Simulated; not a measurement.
Ge (diamond): values from a third-order Birch-Murnaghan fit to a volume scan beside measured ones. Computed values: PBE-D3(BJ) (plane waves to 420 eV, PAW, scalar-relativistic). Ge was relaxed with its symmetry unable to fall. The relaxation of Ge began in C2/m and ended in this group.

```tsv
quantity	reference	kind	PBE-D3(BJ)	difference
Lattice constant a (Å)	5.644	measured, corrected to the static lattice	5.700	+1.0 %
Bulk modulus B₀ (GPa)	77.3	measured, corrected to the static lattice	62.7	-18.9 %
```

PBE-D3(BJ) overestimates the lattice constant a by 1.0 %. PBE-D3(BJ) underestimates the bulk modulus B₀ by 18.9 %.

References as given in: Daniel Mejia-Rodriguez, S. B. Trickey, Physical Review B (2018), arXiv:1807.09216; Tanner, Daniel S. P., Broderick, Christopher A., Kirwan, Amy C. et al., (2021), arXiv:2110.11888.

(Under strain, the slope of the energy per volume gives the stress and its curvature an elastic modulus.)
